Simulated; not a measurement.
# NaB+ (doublet): B3LYP, CAM-B3LYP over a scan of the distance B1–Na2, cc-pVQZ

Aim: run NaB+ (doublet) with these functionals over a scan of the distance B1–Na2, and hold them against the top wave-function level at the same points.

Program: an electronic-structure code, Gaussian basis. Level of theory: cc-pVQZ, all electrons in the functionals. These are calculated values, not measurements.

Plan: B3LYP, CAM-B3LYP, at 2.269 Å; 2.580 Å; 2.860 Å; 3.160 Å; 3.477 Å; 3.996 Å; 4.560 Å; 5.325 Å; 6.303 Å; 7.718 Å; 9.603 Å.

47 further runs of the same task are left out: 16 for a known fault of the program, 28 that didn't finish, 3 set aside as unsound or not needed.

## Step 1: What is computed

The geometry derives from a PBE0/def2-TZVP stationary point (not a proven minimum). One bond is set to the value named and the two fragments are kept rigid.

2 atoms, charge 1, spin multiplicity 2.

Atoms are counted from 1 here; the program's logs count them from 0.

Bond lengths: B1–Na2 2.860 Å.

Coordinates:

```xyz
2
charge 1, multiplicity 2
B     0.0000    0.0000    0.0000
Na    0.0000    0.0000    2.8604
```

No dispersion term is added. B3LYP takes the VWN-RPA correlation.

The geometry shown and the zero of energy belong to the point 2.860 Å. The yardstick, UCCSD(T), and other wave-function levels (R restricted, U unrestricted, valence and pair active spaces) come from earlier runs.

## Step 2: B3LYP, 2.269 Å

Input file in.yaml:

```yaml
crystal:
  periodic: [false, false, false]
  atoms:
    - {symbol: B, position_ang: [0.000000, 0.000000, 0.000000]}
    - {symbol: Na, position_ang: [0.000000, 0.000000, 2.269000]}
basis:
  gaussian: {orbitals: cc-pVQZ}
total_charge: 1
magnetization: {spin_polarized: true, initial_magnetization: 1}
hamiltonian: {xc: {name: B3LYP}}
```

The run is started by

```sh
$ dft run in.yaml --threads 1 --pin off --events-out ev --progress --plain --max-ram 2393MiB
```

What it wrote:

```text
Functional definition: B3LYP
  name "B3LYP"
  cite "Stephens, Devlin, Chabalowski & Frisch, J. Phys. Chem. 98, 11623 (1994) doi:10.1021/j100096a001"
  cite "Becke, Phys. Rev. A 38, 3098 (1988) doi:10.1103/PhysRevA.38.3098"
  cite "Lee, Yang & Parr, Phys. Rev. B 37, 785 (1988) doi:10.1103/PhysRevB.37.785"
  cite "Vosko, Wilk & Nusair, Can. J. Phys. 58, 1200 (1980) doi:10.1139/p80-159"
  parameter a0 = 0.2
  parameter ax = 0.72
  parameter ac = 0.81
  exchange = (1 - a0 - ax)*slater_x + ax*b88_x + a0*exact_x
  correlation = (1 - ac)*vwn_rpa_c + ac*lyp_c
433 factors; their error is unknown
mean field evaluation 1: about -5081.3995 eV, gradient 1.1e1 eV
mean field evaluation 2: about -5082.1435 eV, gradient 4.3e0 eV
mean field evaluation 4: about -5082.2831 eV, gradient 6.8e-2 eV
mean field evaluation 8: about -5082.3272 eV, gradient 9.5e-4 eV
mean field evaluation 16: about -5082.2644 eV, gradient 8.4e-1 eV
mean field -5082.32717790 eV, -186.7720788627 hartree, gradient 2.1e-5 eV, S^2 0.752888; 1 other end points of the search recorded, 0 dependent functions left out
reference -5082.32739383 eV, -186.7720867980 hartree; 8, 7 occupied and 106, 107 virtual orbitals, 433 factors
Total energy: -5082.32739383 eV, -186.7720867980 hartree
```

It took 6.5 s on 1 thread of Arm Neoverse V1, shared host.

From the report: ⟨S²⟩ of the determinant 0.753 (pure doublet: 0.75).

## Step 3: B3LYP, 2.580 Å

Edit in.yaml of step 2 so:

```diff
@@ -4,3 +4,3 @@
     - {symbol: B, position_ang: [0.000000, 0.000000, 0.000000]}
-    - {symbol: Na, position_ang: [0.000000, 0.000000, 2.269000]}
+    - {symbol: Na, position_ang: [0.000000, 0.000000, 2.580000]}
 basis:
```

Launched as before.

What it wrote (excerpt; [...] marks lines left out):

```text
Functional definition: B3LYP
  name "B3LYP"
  cite "Stephens, Devlin, Chabalowski & Frisch, J. Phys. Chem. 98, 11623 (1994) doi:10.1021/j100096a001"
  cite "Becke, Phys. Rev. A 38, 3098 (1988) doi:10.1103/PhysRevA.38.3098"
  cite "Lee, Yang & Parr, Phys. Rev. B 37, 785 (1988) doi:10.1103/PhysRevB.37.785"
  cite "Vosko, Wilk & Nusair, Can. J. Phys. 58, 1200 (1980) doi:10.1139/p80-159"
[...]
433 factors; their error is unknown
[...]
mean field -5082.67550126 eV, -186.7848795100 hartree, gradient 2.1e-5 eV, S^2 0.753123; 1 other end points of the search recorded, 0 dependent functions left out
reference -5082.67572489 eV, -186.7848877285 hartree; 8, 7 occupied and 106, 107 virtual orbitals, 433 factors
Total energy: -5082.67572489 eV, -186.7848877285 hartree
```

Wall time 6 s (1 thread of Arm Neoverse V1, shared host).

From the report: ⟨S²⟩ of the determinant 0.753 (pure doublet: 0.75).

## Step 4: B3LYP, 2.860 Å

Edit in.yaml of step 3 so:

```diff
@@ -4,3 +4,3 @@
     - {symbol: B, position_ang: [0.000000, 0.000000, 0.000000]}
-    - {symbol: Na, position_ang: [0.000000, 0.000000, 2.580000]}
+    - {symbol: Na, position_ang: [0.000000, 0.000000, 2.860400]}
 basis:
```

The command is unchanged.

What it wrote (excerpt; [...] marks lines left out):

```text
Functional definition: B3LYP
  name "B3LYP"
  cite "Stephens, Devlin, Chabalowski & Frisch, J. Phys. Chem. 98, 11623 (1994) doi:10.1021/j100096a001"
  cite "Becke, Phys. Rev. A 38, 3098 (1988) doi:10.1103/PhysRevA.38.3098"
  cite "Lee, Yang & Parr, Phys. Rev. B 37, 785 (1988) doi:10.1103/PhysRevB.37.785"
  cite "Vosko, Wilk & Nusair, Can. J. Phys. 58, 1200 (1980) doi:10.1139/p80-159"
[...]
433 factors; their error is unknown
[...]
mean field -5082.73270747 eV, -186.7869817994 hartree, gradient 1.8e-5 eV, S^2 0.753289; 1 other end points of the search recorded, 0 dependent functions left out
reference -5082.73293600 eV, -186.7869901978 hartree; 8, 7 occupied and 106, 107 virtual orbitals, 433 factors
Total energy: -5082.73293600 eV, -186.7869901978 hartree
```

Run time: 6 s. Hardware: 1 thread of Arm Neoverse V1, shared host.

From the report: ⟨S²⟩ of the determinant 0.753 (pure doublet: 0.75).

## Step 5: B3LYP, 3.160 Å

Edit in.yaml of step 4 so:

```diff
@@ -4,3 +4,3 @@
     - {symbol: B, position_ang: [0.000000, 0.000000, 0.000000]}
-    - {symbol: Na, position_ang: [0.000000, 0.000000, 2.860400]}
+    - {symbol: Na, position_ang: [0.000000, 0.000000, 3.160000]}
 basis:
```

Same command.

What it wrote (excerpt; [...] marks lines left out):

```text
Functional definition: B3LYP
  name "B3LYP"
  cite "Stephens, Devlin, Chabalowski & Frisch, J. Phys. Chem. 98, 11623 (1994) doi:10.1021/j100096a001"
  cite "Becke, Phys. Rev. A 38, 3098 (1988) doi:10.1103/PhysRevA.38.3098"
  cite "Lee, Yang & Parr, Phys. Rev. B 37, 785 (1988) doi:10.1103/PhysRevB.37.785"
  cite "Vosko, Wilk & Nusair, Can. J. Phys. 58, 1200 (1980) doi:10.1139/p80-159"
[...]
433 factors; their error is unknown
[...]
mean field -5082.69181130 eV, -186.7854788932 hartree, gradient 1.1e-5 eV, S^2 0.753372; 1 other end points of the search recorded, 0 dependent functions left out
reference -5082.69204515 eV, -186.7854874868 hartree; 8, 7 occupied and 106, 107 virtual orbitals, 433 factors
Total energy: -5082.69204515 eV, -186.7854874868 hartree
```

It took 6 s on 1 thread of Arm Neoverse V1, shared host.

From the report: ⟨S²⟩ of the determinant 0.753 (pure doublet: 0.75).

From 2.860 Å: +0.9 kcal/mol.

## Step 6: B3LYP, 3.477 Å

Edit in.yaml of step 5 so:

```diff
@@ -4,3 +4,3 @@
     - {symbol: B, position_ang: [0.000000, 0.000000, 0.000000]}
-    - {symbol: Na, position_ang: [0.000000, 0.000000, 3.160000]}
+    - {symbol: Na, position_ang: [0.000000, 0.000000, 3.477000]}
 basis:
```

The command is unchanged.

What it wrote (excerpt; [...] marks lines left out):

```text
Functional definition: B3LYP
  name "B3LYP"
  cite "Stephens, Devlin, Chabalowski & Frisch, J. Phys. Chem. 98, 11623 (1994) doi:10.1021/j100096a001"
  cite "Becke, Phys. Rev. A 38, 3098 (1988) doi:10.1103/PhysRevA.38.3098"
  cite "Lee, Yang & Parr, Phys. Rev. B 37, 785 (1988) doi:10.1103/PhysRevB.37.785"
  cite "Vosko, Wilk & Nusair, Can. J. Phys. 58, 1200 (1980) doi:10.1139/p80-159"
[...]
433 factors; their error is unknown
[...]
mean field -5082.61068563 eV, -186.7824975796 hartree, gradient 9.4e-6 eV, S^2 0.753364; 1 other end points of the search recorded, 0 dependent functions left out
reference -5082.61092530 eV, -186.7825063872 hartree; 8, 7 occupied and 106, 107 virtual orbitals, 433 factors
Total energy: -5082.61092530 eV, -186.7825063872 hartree
```

It took 5.5 s on 1 thread of Arm Neoverse V1, shared host.

From the report: ⟨S²⟩ of the determinant 0.753 (pure doublet: 0.75).

From 2.860 Å: +2.8 kcal/mol.

## Step 7: B3LYP, 3.996 Å

Edit in.yaml of step 6 so:

```diff
@@ -4,3 +4,3 @@
     - {symbol: B, position_ang: [0.000000, 0.000000, 0.000000]}
-    - {symbol: Na, position_ang: [0.000000, 0.000000, 3.477000]}
+    - {symbol: Na, position_ang: [0.000000, 0.000000, 3.996000]}
 basis:
```

The command is unchanged.

What it wrote (excerpt; [...] marks lines left out):

```text
Functional definition: B3LYP
  name "B3LYP"
  cite "Stephens, Devlin, Chabalowski & Frisch, J. Phys. Chem. 98, 11623 (1994) doi:10.1021/j100096a001"
  cite "Becke, Phys. Rev. A 38, 3098 (1988) doi:10.1103/PhysRevA.38.3098"
  cite "Lee, Yang & Parr, Phys. Rev. B 37, 785 (1988) doi:10.1103/PhysRevB.37.785"
  cite "Vosko, Wilk & Nusair, Can. J. Phys. 58, 1200 (1980) doi:10.1139/p80-159"
[...]
433 factors; their error is unknown
[...]
mean field -5082.47267673 eV, -186.7774258463 hartree, gradient 1.5e-5 eV, S^2 0.753261; 1 other end points of the search recorded, 0 dependent functions left out
reference -5082.47292675 eV, -186.7774350343 hartree; 8, 7 occupied and 106, 107 virtual orbitals, 433 factors
Total energy: -5082.47292675 eV, -186.7774350343 hartree
```

Wall time 5.5 s (1 thread of Arm Neoverse V1, shared host).

From the report: ⟨S²⟩ of the determinant 0.753 (pure doublet: 0.75).

From 2.860 Å: +6.0 kcal/mol.

## Step 8: B3LYP, 4.560 Å

Edit in.yaml of step 7 so:

```diff
@@ -4,3 +4,3 @@
     - {symbol: B, position_ang: [0.000000, 0.000000, 0.000000]}
-    - {symbol: Na, position_ang: [0.000000, 0.000000, 3.996000]}
+    - {symbol: Na, position_ang: [0.000000, 0.000000, 4.560000]}
 basis:
```

Launched as before.

What it wrote (excerpt; [...] marks lines left out):

```text
Functional definition: B3LYP
  name "B3LYP"
  cite "Stephens, Devlin, Chabalowski & Frisch, J. Phys. Chem. 98, 11623 (1994) doi:10.1021/j100096a001"
  cite "Becke, Phys. Rev. A 38, 3098 (1988) doi:10.1103/PhysRevA.38.3098"
  cite "Lee, Yang & Parr, Phys. Rev. B 37, 785 (1988) doi:10.1103/PhysRevB.37.785"
  cite "Vosko, Wilk & Nusair, Can. J. Phys. 58, 1200 (1980) doi:10.1139/p80-159"
[...]
433 factors; their error is unknown
[...]
mean field -5082.35482681 eV, -186.7730949414 hartree, gradient 2.2e-6 eV, S^2 0.753179; 1 other end points of the search recorded, 0 dependent functions left out
reference -5082.35508846 eV, -186.7731045570 hartree; 8, 7 occupied and 106, 107 virtual orbitals, 433 factors
Total energy: -5082.35508846 eV, -186.7731045570 hartree
```

It took 5.5 s on 1 thread of Arm Neoverse V1, shared host.

From the report: ⟨S²⟩ of the determinant 0.753 (pure doublet: 0.75).

From 2.860 Å: +8.7 kcal/mol.

## Step 9: B3LYP, 5.325 Å

Edit in.yaml of step 8 so:

```diff
@@ -4,3 +4,3 @@
     - {symbol: B, position_ang: [0.000000, 0.000000, 0.000000]}
-    - {symbol: Na, position_ang: [0.000000, 0.000000, 4.560000]}
+    - {symbol: Na, position_ang: [0.000000, 0.000000, 5.325000]}
 basis:
```

The command is unchanged.

What it wrote (excerpt; [...] marks lines left out):

```text
Functional definition: B3LYP
  name "B3LYP"
  cite "Stephens, Devlin, Chabalowski & Frisch, J. Phys. Chem. 98, 11623 (1994) doi:10.1021/j100096a001"
  cite "Becke, Phys. Rev. A 38, 3098 (1988) doi:10.1103/PhysRevA.38.3098"
  cite "Lee, Yang & Parr, Phys. Rev. B 37, 785 (1988) doi:10.1103/PhysRevB.37.785"
  cite "Vosko, Wilk & Nusair, Can. J. Phys. 58, 1200 (1980) doi:10.1139/p80-159"
[...]
433 factors; their error is unknown
[...]
mean field -5082.25347025 eV, -186.7693701566 hartree, gradient 9.5e-6 eV, S^2 0.753170; 3 other end points of the search recorded, 0 dependent functions left out
reference -5082.25374849 eV, -186.7693803818 hartree; 8, 7 occupied and 106, 107 virtual orbitals, 433 factors
Total energy: -5082.25374849 eV, -186.7693803818 hartree
```

Wall time 7 s (1 thread of Arm Neoverse V1, shared host).

From the report: ⟨S²⟩ of the determinant 0.753 (pure doublet: 0.75).

From 2.860 Å: +11.1 kcal/mol.

## Step 10: B3LYP, 6.303 Å

Edit in.yaml of step 9 so:

```diff
@@ -4,3 +4,3 @@
     - {symbol: B, position_ang: [0.000000, 0.000000, 0.000000]}
-    - {symbol: Na, position_ang: [0.000000, 0.000000, 5.325000]}
+    - {symbol: Na, position_ang: [0.000000, 0.000000, 6.303000]}
 basis:
```

Same command.

What it wrote (excerpt; [...] marks lines left out):

```text
Functional definition: B3LYP
  name "B3LYP"
  cite "Stephens, Devlin, Chabalowski & Frisch, J. Phys. Chem. 98, 11623 (1994) doi:10.1021/j100096a001"
  cite "Becke, Phys. Rev. A 38, 3098 (1988) doi:10.1103/PhysRevA.38.3098"
  cite "Lee, Yang & Parr, Phys. Rev. B 37, 785 (1988) doi:10.1103/PhysRevB.37.785"
  cite "Vosko, Wilk & Nusair, Can. J. Phys. 58, 1200 (1980) doi:10.1139/p80-159"
[...]
433 factors; their error is unknown
[...]
mean field -5082.19098817 eV, -186.7670739824 hartree, gradient 5.0e-6 eV, S^2 0.753172; 3 other end points of the search recorded, 0 dependent functions left out
reference -5082.19128904 eV, -186.7670850391 hartree; 8, 7 occupied and 106, 107 virtual orbitals, 433 factors
Total energy: -5082.19128904 eV, -186.7670850391 hartree
```

Run time: 6.5 s. Hardware: 1 thread of Arm Neoverse V1, shared host.

From the report: ⟨S²⟩ of the determinant 0.753 (pure doublet: 0.75).

From 2.860 Å: +12.5 kcal/mol.

## Step 11: B3LYP, 7.718 Å

Edit in.yaml of step 10 so:

```diff
@@ -4,3 +4,3 @@
     - {symbol: B, position_ang: [0.000000, 0.000000, 0.000000]}
-    - {symbol: Na, position_ang: [0.000000, 0.000000, 6.303000]}
+    - {symbol: Na, position_ang: [0.000000, 0.000000, 7.718000]}
 basis:
```

The command is unchanged.

What it wrote (excerpt; [...] marks lines left out):

```text
Functional definition: B3LYP
  name "B3LYP"
  cite "Stephens, Devlin, Chabalowski & Frisch, J. Phys. Chem. 98, 11623 (1994) doi:10.1021/j100096a001"
  cite "Becke, Phys. Rev. A 38, 3098 (1988) doi:10.1103/PhysRevA.38.3098"
  cite "Lee, Yang & Parr, Phys. Rev. B 37, 785 (1988) doi:10.1103/PhysRevB.37.785"
  cite "Vosko, Wilk & Nusair, Can. J. Phys. 58, 1200 (1980) doi:10.1139/p80-159"
[...]
433 factors; their error is unknown
[...]
mean field -5082.16728667 eV, -186.7662029683 hartree, gradient 3.1e-6 eV, S^2 0.753055; 3 other end points of the search recorded, 0 dependent functions left out
reference -5082.16760832 eV, -186.7662147886 hartree; 8, 7 occupied and 106, 107 virtual orbitals, 433 factors
Total energy: -5082.16760832 eV, -186.7662147886 hartree
```

Wall time 11 s (1 thread of Arm Neoverse V1, shared host).

From the report: ⟨S²⟩ of the determinant 0.753 (pure doublet: 0.75).

From 2.860 Å: +13.0 kcal/mol.

## Step 12: B3LYP, 9.603 Å

Edit in.yaml of step 11 so:

```diff
@@ -4,3 +4,3 @@
     - {symbol: B, position_ang: [0.000000, 0.000000, 0.000000]}
-    - {symbol: Na, position_ang: [0.000000, 0.000000, 7.718000]}
+    - {symbol: Na, position_ang: [0.000000, 0.000000, 9.603000]}
 basis:
```

The command is unchanged.

What it wrote (excerpt; [...] marks lines left out):

```text
Functional definition: B3LYP
  name "B3LYP"
  cite "Stephens, Devlin, Chabalowski & Frisch, J. Phys. Chem. 98, 11623 (1994) doi:10.1021/j100096a001"
  cite "Becke, Phys. Rev. A 38, 3098 (1988) doi:10.1103/PhysRevA.38.3098"
  cite "Lee, Yang & Parr, Phys. Rev. B 37, 785 (1988) doi:10.1103/PhysRevB.37.785"
  cite "Vosko, Wilk & Nusair, Can. J. Phys. 58, 1200 (1980) doi:10.1139/p80-159"
[...]
433 factors; their error is unknown
[...]
mean field -5082.17663424 eV, -186.7665464852 hartree, gradient 8.7e-6 eV, S^2 0.752905; 1 other end points of the search recorded, 0 dependent functions left out
reference -5082.17697817 eV, -186.7665591246 hartree; 8, 7 occupied and 106, 107 virtual orbitals, 433 factors
Total energy: -5082.17697817 eV, -186.7665591246 hartree
```

Run time: 5.5 s. Hardware: 1 thread of Arm Neoverse V1, shared host.

From the report: ⟨S²⟩ of the determinant 0.753 (pure doublet: 0.75).

From 2.860 Å: +12.8 kcal/mol.

## Step 13: CAM-B3LYP, 2.269 Å

Input file in.yaml:

```yaml
crystal:
  periodic: [false, false, false]
  atoms:
    - {symbol: B, position_ang: [0.000000, 0.000000, 0.000000]}
    - {symbol: Na, position_ang: [0.000000, 0.000000, 2.269000]}
basis:
  gaussian: {orbitals: cc-pVQZ}
total_charge: 1
magnetization: {spin_polarized: true, initial_magnetization: 1}
hamiltonian: {xc: {name: CAM-B3LYP}}
```

Same command.

What it wrote (excerpt; [...] marks lines left out):

```text
Functional definition: CAM-B3LYP
  name "CAM-B3LYP"
  cite "Yanai, Tew & Handy, Chem. Phys. Lett. 393, 51 (2004) doi:10.1016/j.cplett.2004.06.011"
  cite "Iikura, Tsuneda, Yanai & Hirao, J. Chem. Phys. 115, 3540 (2001) doi:10.1063/1.1383587"
  cite "Becke, Phys. Rev. A 38, 3098 (1988) doi:10.1103/PhysRevA.38.3098"
  cite "Lee, Yang & Parr, Phys. Rev. B 37, 785 (1988) doi:10.1103/PhysRevB.37.785"
  cite "Vosko, Wilk & Nusair, Can. J. Phys. 58, 1200 (1980) doi:10.1139/p80-159"
[...]
  # Exact exchange under (alpha + beta erf(omega r))/r, Becke's under what is left of 1/r.
[...]
433 factors; their error is unknown
202 factors; integrals over basis functions are off by at most 7.7e-5 eV
[...]
mean field -5081.10547793 eV, -186.7271822170 hartree, gradient 1.8e-5 eV, S^2 0.753051; 1 other end points of the search recorded, 0 dependent functions left out
reference -5081.10558048 eV, -186.7271859857 hartree; 8, 7 occupied and 106, 107 virtual orbitals, 433 factors
Total energy: -5081.10558048 eV, -186.7271859857 hartree
```

Run time: 7.5 s. Hardware: 1 thread of Arm Neoverse V1, shared host.

From the report: ⟨S²⟩ of the determinant 0.753 (pure doublet: 0.75).

## Step 14: CAM-B3LYP, 2.580 Å

Edit in.yaml of step 13 so:

```diff
@@ -4,3 +4,3 @@
     - {symbol: B, position_ang: [0.000000, 0.000000, 0.000000]}
-    - {symbol: Na, position_ang: [0.000000, 0.000000, 2.269000]}
+    - {symbol: Na, position_ang: [0.000000, 0.000000, 2.580000]}
 basis:
```

Launched as before.

What it wrote (excerpt; [...] marks lines left out):

```text
Functional definition: CAM-B3LYP
  name "CAM-B3LYP"
  cite "Yanai, Tew & Handy, Chem. Phys. Lett. 393, 51 (2004) doi:10.1016/j.cplett.2004.06.011"
  cite "Iikura, Tsuneda, Yanai & Hirao, J. Chem. Phys. 115, 3540 (2001) doi:10.1063/1.1383587"
  cite "Becke, Phys. Rev. A 38, 3098 (1988) doi:10.1103/PhysRevA.38.3098"
  cite "Lee, Yang & Parr, Phys. Rev. B 37, 785 (1988) doi:10.1103/PhysRevB.37.785"
  cite "Vosko, Wilk & Nusair, Can. J. Phys. 58, 1200 (1980) doi:10.1139/p80-159"
[...]
  # Exact exchange under (alpha + beta erf(omega r))/r, Becke's under what is left of 1/r.
[...]
433 factors; their error is unknown
202 factors; integrals over basis functions are off by at most 8.0e-5 eV
[...]
mean field -5081.43611225 eV, -186.7393328042 hartree, gradient 2.2e-5 eV, S^2 0.753392; 1 other end points of the search recorded, 0 dependent functions left out
reference -5081.43621827 eV, -186.7393367004 hartree; 8, 7 occupied and 106, 107 virtual orbitals, 433 factors
Total energy: -5081.43621827 eV, -186.7393367004 hartree
```

It took 7 s on 1 thread of Arm Neoverse V1, shared host.

From the report: ⟨S²⟩ of the determinant 0.753 (pure doublet: 0.75).

## Step 15: CAM-B3LYP, 2.860 Å

Edit in.yaml of step 14 so:

```diff
@@ -4,3 +4,3 @@
     - {symbol: B, position_ang: [0.000000, 0.000000, 0.000000]}
-    - {symbol: Na, position_ang: [0.000000, 0.000000, 2.580000]}
+    - {symbol: Na, position_ang: [0.000000, 0.000000, 2.860400]}
 basis:
```

The command is unchanged.

What it wrote (excerpt; [...] marks lines left out):

```text
Functional definition: CAM-B3LYP
  name "CAM-B3LYP"
  cite "Yanai, Tew & Handy, Chem. Phys. Lett. 393, 51 (2004) doi:10.1016/j.cplett.2004.06.011"
  cite "Iikura, Tsuneda, Yanai & Hirao, J. Chem. Phys. 115, 3540 (2001) doi:10.1063/1.1383587"
  cite "Becke, Phys. Rev. A 38, 3098 (1988) doi:10.1103/PhysRevA.38.3098"
  cite "Lee, Yang & Parr, Phys. Rev. B 37, 785 (1988) doi:10.1103/PhysRevB.37.785"
  cite "Vosko, Wilk & Nusair, Can. J. Phys. 58, 1200 (1980) doi:10.1139/p80-159"
[...]
  # Exact exchange under (alpha + beta erf(omega r))/r, Becke's under what is left of 1/r.
[...]
433 factors; their error is unknown
202 factors; integrals over basis functions are off by at most 8.1e-5 eV
[...]
mean field -5081.47972829 eV, -186.7409356641 hartree, gradient 1.9e-5 eV, S^2 0.753654; 1 other end points of the search recorded, 0 dependent functions left out
reference -5081.47983619 eV, -186.7409396293 hartree; 8, 7 occupied and 106, 107 virtual orbitals, 433 factors
Total energy: -5081.47983619 eV, -186.7409396293 hartree
```

Run time: 6.5 s. Hardware: 1 thread of Arm Neoverse V1, shared host.

From the report: ⟨S²⟩ of the determinant 0.754 (pure doublet: 0.75).

## Step 16: CAM-B3LYP, 3.160 Å

Edit in.yaml of step 15 so:

```diff
@@ -4,3 +4,3 @@
     - {symbol: B, position_ang: [0.000000, 0.000000, 0.000000]}
-    - {symbol: Na, position_ang: [0.000000, 0.000000, 2.860400]}
+    - {symbol: Na, position_ang: [0.000000, 0.000000, 3.160000]}
 basis:
```

Launched as before.

What it wrote (excerpt; [...] marks lines left out):

```text
Functional definition: CAM-B3LYP
  name "CAM-B3LYP"
  cite "Yanai, Tew & Handy, Chem. Phys. Lett. 393, 51 (2004) doi:10.1016/j.cplett.2004.06.011"
  cite "Iikura, Tsuneda, Yanai & Hirao, J. Chem. Phys. 115, 3540 (2001) doi:10.1063/1.1383587"
  cite "Becke, Phys. Rev. A 38, 3098 (1988) doi:10.1103/PhysRevA.38.3098"
  cite "Lee, Yang & Parr, Phys. Rev. B 37, 785 (1988) doi:10.1103/PhysRevB.37.785"
  cite "Vosko, Wilk & Nusair, Can. J. Phys. 58, 1200 (1980) doi:10.1139/p80-159"
[...]
  # Exact exchange under (alpha + beta erf(omega r))/r, Becke's under what is left of 1/r.
[...]
433 factors; their error is unknown
202 factors; integrals over basis functions are off by at most 8.2e-5 eV
[...]
mean field -5081.42671897 eV, -186.7389876076 hartree, gradient 2.2e-5 eV, S^2 0.753807; 1 other end points of the search recorded, 0 dependent functions left out
reference -5081.42682888 eV, -186.7389916467 hartree; 8, 7 occupied and 106, 107 virtual orbitals, 433 factors
Total energy: -5081.42682888 eV, -186.7389916467 hartree
```

It took 6.5 s on 1 thread of Arm Neoverse V1, shared host.

From the report: ⟨S²⟩ of the determinant 0.754 (pure doublet: 0.75).

From 2.860 Å: +1.2 kcal/mol.

(Part 1 of 2 ends here.)
